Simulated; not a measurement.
# CHB (singlet): one geometry, many settings

What do other methods and options give for CHB (singlet) at this geometry, and how long do they take?

Computed with an electronic-structure code, Gaussian basis. Level: the settings change from run to run.

21 further runs of the same task are left out: 6 for a known fault of the program, 6 that didn't finish, 9 set aside as unsound or not needed. Runs told in other sessions of the task aren't counted.

### 1 The geometry

The geometry is a PBE0/def2-TZVP stationary point (not a proven minimum).

3 atoms, charge 0, spin multiplicity 1.

Atoms are counted from 1 here; the program's logs count them from 0.

Bond lengths: B1–C2 1.464 Å, B1–H3 1.177 Å. Angles: C2–B1–H3 180.0°.

Geometry (Å):

```tsv
atom	x (Å)	y (Å)	z (Å)
B1	0.00000	0.00000	0.09567
C2	0.00000	0.00000	-1.36848
H3	0.00000	0.00000	1.27281
```

### 2 HF/def2-mTZVP

in.yaml

```yaml
crystal:
  periodic: [false, false, false]
  atoms:
    - {symbol: B, position_ang: [0.000000, 0.000000, 0.095674]}
    - {symbol: C, position_ang: [0.000000, 0.000000, -1.368483]}
    - {symbol: H, position_ang: [0.000000, 0.000000, 1.272810]}
basis:
  gaussian: {orbitals: def2-mTZVP}
magnetization: {spin_polarized: true, initial_magnetization: 0}
hamiltonian: {xc: hf}
output: {orbitals: {seedname: orbitals}}
```

Run with:

```bash
> dft run in.yaml --threads 1 --pin off --events-out ev --progress --plain --max-ram 2393MiB
```

The program printed:

```text
Functional definition: HF
  name "HF"
  cite "Fock, Z. Phys. 61, 126 (1930) doi:10.1007/BF01340294"
  parent pbe
  exchange = exact_x
  correlation = 0
387 factors; integrals over basis functions are off by at most 9.4e-4 eV
mean field evaluation 1: about -1710.9397 eV, gradient 9.8e0 eV
mean field evaluation 2: about -1710.9398 eV, gradient 9.8e0 eV
mean field evaluation 4: about -1711.8200 eV, gradient 1.4e0 eV
mean field evaluation 8: about -1711.8503 eV, gradient 4.8e-4 eV
mean field evaluation 16: about -1711.8407 eV, gradient 6.0e-1 eV
mean field evaluation 32: about -1712.8788 eV, gradient 1.4e-2 eV
mean field evaluation 64: about -1711.8534 eV, gradient 3.1e-2 eV
mean field evaluation 96: about -1712.6869 eV, gradient 8.8e-1 eV
mean field evaluation 128: about -1703.1529 eV, gradient 1.6e1 eV
mean field evaluation 160: about -1712.4060 eV, gradient 3.3e-1 eV
mean field evaluation 192: about -1712.0538 eV, gradient 8.2e-1 eV
mean field evaluation 224: about -1712.5166 eV, gradient 3.4e0 eV
mean field -1712.87885260 eV, -62.9471368020 hartree, gradient 3.8e-6 eV, S^2 1.003476; 11 other end points of the search recorded, 0 dependent functions left out
reference -1712.87885260 eV, -62.9471368020 hartree; 6, 6 occupied and 35, 35 virtual orbitals, 387 factors
Total energy: -1712.87885260 eV, -62.9471368020 hartree
```

It took 0.69 s on 1 thread of Arm Neoverse V2, shared host.

From the report: ⟨S²⟩ of the determinant 1.003 (pure singlet: 0.00). The determinant of HF (⟨S²⟩ 1.00) is far from a pure spin state, so its energy mixes those of several spin states; that is harmless only where they are near-degenerate.

### 3 MP2 on RHF/def2-mTZVP

Edit in.yaml of step 2 so:

```diff
@@ -8,4 +8,4 @@
   gaussian: {orbitals: def2-mTZVP}
-magnetization: {spin_polarized: true, initial_magnetization: 0}
-hamiltonian: {xc: hf}
-output: {orbitals: {seedname: orbitals}}
+magnetization: {spin_polarized: false}
+correlation: {method: mp2, electrons: valence}
+scf: {lower_state_search: off}
```

Launched as before.

The program printed:

```text
Functional definition: HF
  name "HF"
  cite "Fock, Z. Phys. 61, 126 (1930) doi:10.1007/BF01340294"
  parent pbe
  exchange = exact_x
  correlation = 0
these checks for a lower state are left out or cut short: stability, starts, cluster_reference, orbital_swaps, neighbouring_geometries, increment
387 factors; integrals over basis functions are off by at most 9.4e-4 eV
mean field evaluation 1: about -1710.9397 eV, gradient 1.4e1 eV
mean field evaluation 2: about -1710.9398 eV, gradient 1.4e1 eV
mean field evaluation 4: about -1711.8200 eV, gradient 2.0e0 eV
mean field evaluation 8: about -1711.8503 eV, gradient 3.1e-4 eV
mean field -1711.85032084 eV, -62.9093389569 hartree, gradient 1.8e-6 eV, S^2 0.000000; 0 other end points of the search recorded, 0 dependent functions left out
2 core orbitals not correlated: weight in the atoms' cores, before any rotation towards them, 1.000 or more for the frozen orbitals, at most 0.000 for the correlated occupied ones
reference -1711.85032084 eV, -62.9093389569 hartree; 4, 4 occupied and 35, 35 virtual orbitals, 387 factors
second order -4.41511759 eV of doubles, -0.00000000 eV of singles
Total energy: -1716.26543842 eV, -63.0715915356 hartree
Checks for a lower state left out: stability, starts, cluster_reference, orbital_swaps, neighbouring_geometries, increment
```

Wall time 0.15 s (1 thread of Arm Neoverse V2, shared host).

### 4 BCCD on RHF/def2-mTZVP

Edit in.yaml of step 3 so:

```diff
@@ -9,3 +9,3 @@
 magnetization: {spin_polarized: false}
-correlation: {method: mp2, electrons: valence}
-scf: {lower_state_search: off}
+correlation: {method: bccd, electrons: valence}
+output: {forces: true}
```

Launched as before.

The program printed:

```text
Functional definition: HF
  name "HF"
  cite "Fock, Z. Phys. 61, 126 (1930) doi:10.1007/BF01340294"
  parent pbe
  exchange = exact_x
  correlation = 0
387 factors; integrals over basis functions are off by at most 9.4e-4 eV
mean field evaluation 1: about -1710.9397 eV, gradient 1.4e1 eV
mean field evaluation 2: about -1710.9398 eV, gradient 1.4e1 eV
mean field evaluation 4: about -1711.8200 eV, gradient 2.0e0 eV
mean field evaluation 8: about -1711.8503 eV, gradient 3.1e-4 eV
mean field evaluation 16: about -1711.8202 eV, gradient 2.0e0 eV
mean field evaluation 32: about -1711.8770 eV, gradient 1.3e-2 eV
mean field evaluation 64: about -1708.1649 eV, gradient 1.5e-1 eV
mean field evaluation 96: about -1711.8289 eV, gradient 2.1e0 eV
mean field -1711.85032084 eV, -62.9093389569 hartree, gradient 1.8e-6 eV, S^2 0.000000; 6 other end points of the search recorded, 0 dependent functions left out; unrestricted orbitals would lower it
mean field evaluation 128: about -1712.0462 eV, gradient 3.1e0 eV
mean field evaluation 160: about -1711.8503 eV, gradient 8.2e-7 eV
determinant -1711.85032084 eV, -62.9093389569 hartree, with singles and doubles -1717.19912994 eV, -63.1059040658 hartree
determinant -1708.16507103 eV, -62.7739085243 hartree, with singles and doubles -1714.85516829 eV, -63.0197650641 hartree
unrestricted determinant -1712.87885260 eV, -62.9471368019 hartree, S^2 1.0035
2 core orbitals not correlated: weight in the atoms' cores, before any rotation towards them, 1.000 or more for the frozen orbitals, at most 0.000 for the correlated occupied ones
reference -1711.85032084 eV, -62.9093389569 hartree; 4, 4 occupied and 35, 35 virtual orbitals, 387 factors
second order -4.41511759 eV of doubles, -0.00000000 eV of singles
cycle   1  -5.30998867 eV  change   -9.8e-2 eV  update   1.7e-2
cycle   2  -5.31732906 eV  change   -7.3e-3 eV  update   4.7e-3
cycle   3  -5.31857890 eV  change   -1.2e-3 eV  update   2.3e-3
cycle   4  -5.31983888 eV  change   -1.3e-3 eV  update   1.6e-3
cycle   5  -5.32098741 eV  change   -1.1e-3 eV  update   1.2e-3
cycle   6  -5.32177559 eV  change   -7.9e-4 eV  update   7.0e-4
cycle   7  -5.32205061 eV  change   -2.8e-4 eV  update   3.2e-4
cycle   8  -5.32208352 eV  change   -3.3e-5 eV  update   1.9e-4
cycle   9  -5.32192796 eV  change    1.6e-4 eV  update   1.1e-4
cycle  10  -5.32185648 eV  change    7.1e-5 eV  update   5.0e-5
cycle  11  -5.32184658 eV  change    9.9e-6 eV  update   1.6e-5
cycle  12  -5.32184431 eV  change    2.3e-6 eV  update   5.7e-6
cycle  13  -5.32184625 eV  change   -1.9e-6 eV  update   2.1e-6
cycle  14  -5.32184647 eV  change   -2.2e-7 eV  update   8.1e-7
the calculation of the forces begins
Total energy: -1717.17216730 eV, -63.1049132073 hartree
Atom 0 at     0.000000     0.000000     0.095674 Å, force    -0.000000     0.000000     0.077220 eV/Å
Atom 1 at     0.000000     0.000000    -1.368483 Å, force     0.000000     0.000000     0.055509 eV/Å
Atom 2 at     0.000000     0.000000     1.272810 Å, force     0.000000    -0.000000    -0.132729 eV/Å
Dipole moment:     0.000000     0.000000     0.552289 e Å
```

It took 1.1 s on 1 thread of Arm Neoverse V2, shared host.

From the report: correlation -5.3218 eV; largest double amplitude 0.11.

### 5 CCSDT/STO-3G

Edit in.yaml of step 4 so:

```diff
@@ -7,5 +7,6 @@
 basis:
-  gaussian: {orbitals: def2-mTZVP}
+  gaussian: {orbitals: STO-3G}
 magnetization: {spin_polarized: false}
-correlation: {method: bccd, electrons: valence}
-output: {forces: true}
+hamiltonian: {xc: {name: PBE}}
+correlation: {method: ccsdt, electrons: outside_noble_gas}
+accuracy: high
```

The command is unchanged.

The program printed:

```text
Functional definition: PBE
  name "PBE"
  cite "Perdew, Burke & Ernzerhof, Phys. Rev. Lett. 77, 3865 (1996) doi:10.1103/PhysRevLett.77.3865"
  parent pbe
  parameter kappa = 0.804
  parameter beta = 0.06672455060314922
  exchange = pbe_x(kappa = kappa, mu = beta*pi^2/3)
  correlation = pbe_c(beta = beta)
168 factors; integrals over basis functions are off by at most 5.1e-9 eV
mean field evaluation 1: about -1696.0388 eV, gradient 1.4e1 eV
mean field evaluation 2: about -1695.9960 eV, gradient 1.4e1 eV
mean field evaluation 4: about -1688.0642 eV, gradient 4.5e1 eV
mean field evaluation 8: about -1696.7704 eV, gradient 1.3e0 eV
mean field evaluation 16: about -1696.7572 eV, gradient 2.3e-7 eV
mean field evaluation 32: about -1691.2720 eV, gradient 3.1e1 eV
mean field evaluation 64: about -1696.6906 eV, gradient 2.1e0 eV
mean field -1696.75724207 eV, -62.3546785427 hartree, gradient 2.5e-8 eV, S^2 0.000000; 7 other end points of the search recorded, 0 dependent functions left out; unrestricted orbitals would lower it
mean field evaluation 96: about -1689.5520 eV, gradient 4.9e-1 eV
unrestricted determinant -1689.61116880 eV, -62.0920651939 hartree, S^2 1.0000
2 core orbitals not correlated: weight in the atoms' cores, before any rotation towards them, 1.000 or more for the frozen orbitals, at most 0.000 for the correlated occupied ones
reference -1688.45769580 eV, -62.0496758431 hartree; 4, 4 occupied and 5, 5 virtual orbitals, 168 factors
second order -2.41501710 eV of doubles, -0.07217584 eV of singles
cycle   1  -3.00845107 eV  change   -5.2e-1 eV  update   7.8e-2
cycle   2  -3.37275872 eV  change   -3.6e-1 eV  update   4.0e-2
cycle   3  -3.45200005 eV  change   -7.9e-2 eV  update   2.0e-2
cycle   4  -3.47754413 eV  change   -2.6e-2 eV  update   1.3e-2
cycle   5  -3.49041031 eV  change   -1.3e-2 eV  update   9.4e-3
cycle   6  -3.50167442 eV  change   -1.1e-2 eV  update   7.1e-3
cycle   7  -3.50906544 eV  change   -7.4e-3 eV  update   4.0e-3
cycle   8  -3.51322021 eV  change   -4.2e-3 eV  update   2.4e-3
cycle   9  -3.51378652 eV  change   -5.7e-4 eV  update   1.6e-3
cycle  10  -3.51380193 eV  change   -1.5e-5 eV  update   1.3e-3
cycle  11  -3.51399715 eV  change   -2.0e-4 eV  update   1.2e-3
cycle  12  -3.51402043 eV  change   -2.3e-5 eV  update   1.2e-3
cycle  13  -3.51369472 eV  change    3.3e-4 eV  update   1.1e-3
cycle  14  -3.51342829 eV  change    2.7e-4 eV  update   1.0e-3
cycle  15  -3.51220295 eV  change    1.2e-3 eV  update   9.9e-4
cycle  16  -3.51015028 eV  change    2.1e-3 eV  update   7.5e-4
cycle  17  -3.50952953 eV  change    6.2e-4 eV  update   3.7e-4
cycle  18  -3.50941842 eV  change    1.1e-4 eV  update   2.5e-4
cycle  19  -3.50962562 eV  change   -2.1e-4 eV  update   6.8e-5
cycle  20  -3.50972843 eV  change   -1.0e-4 eV  update   2.9e-5
cycle  21  -3.50976276 eV  change   -3.4e-5 eV  update   1.2e-5
cycle  22  -3.50978316 eV  change   -2.0e-5 eV  update   4.7e-6
cycle  23  -3.50978331 eV  change   -1.5e-7 eV  update   1.9e-6
cycle  24  -3.50978252 eV  change    7.8e-7 eV  update   9.6e-7
cycle  25  -3.50978176 eV  change    7.6e-7 eV  update   3.3e-7
cycle  26  -3.50978199 eV  change   -2.3e-7 eV  update   2.1e-7
cycle  27  -3.50978210 eV  change   -1.1e-7 eV  update   1.1e-7
cycle  28  -3.50978218 eV  change   -7.4e-8 eV  update   4.5e-8
cycle  29  -3.50978216 eV  change    2.1e-8 eV  update   2.5e-8
cycle  30  -3.50978214 eV  change    1.2e-8 eV  update   1.4e-8
cycle  31  -3.50978215 eV  change   -2.5e-9 eV  update   6.2e-9
cycle  32  -3.50978214 eV  change    4.4e-9 eV  update   2.6e-9
cycle  33  -3.50978213 eV  change    7.5e-9 eV  update   1.5e-9
cycle  34  -3.50978213 eV  change   4.3e-10 eV  update  4.0e-10
Total energy: -1691.96747794 eV, -62.1786579575 hartree
```

Run time: 1.5 s. Hardware: 1 thread of Arm Neoverse V2, shared host.

From the report: correlation -3.5098 eV; T1 0.009; largest double amplitude 0.25. The orbitals are Kohn-Sham ones, so correlation energy and T1 don't compare with those on Hartree-Fock orbitals.

[end of part 1 of 2]
